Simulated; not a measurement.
**Question.** Cu (fcc (Cu type), Fm-3m) is relaxed with plane-wave PAW r²SCAN+D4. What lattice parameters of the conventional cell result?

**Answer.** a = 3.560 Å.

Measured, for comparison: a (Å) 3.595 [static lattice; 0 K; as given in Gábor I. Csonka, John P. Perdew, Adrienn Ruzsinszky et al., Physical Review B (2009), arXiv:0903.4037] against 3.560. The calculation is for a static lattice.

The cell was relaxed with r²SCAN+D4 under the symmetry of its start. The run is not spin-polarised. The pairwise dispersion correction was not fitted to metals.

Potentials: the later of the program's two PAW sets.
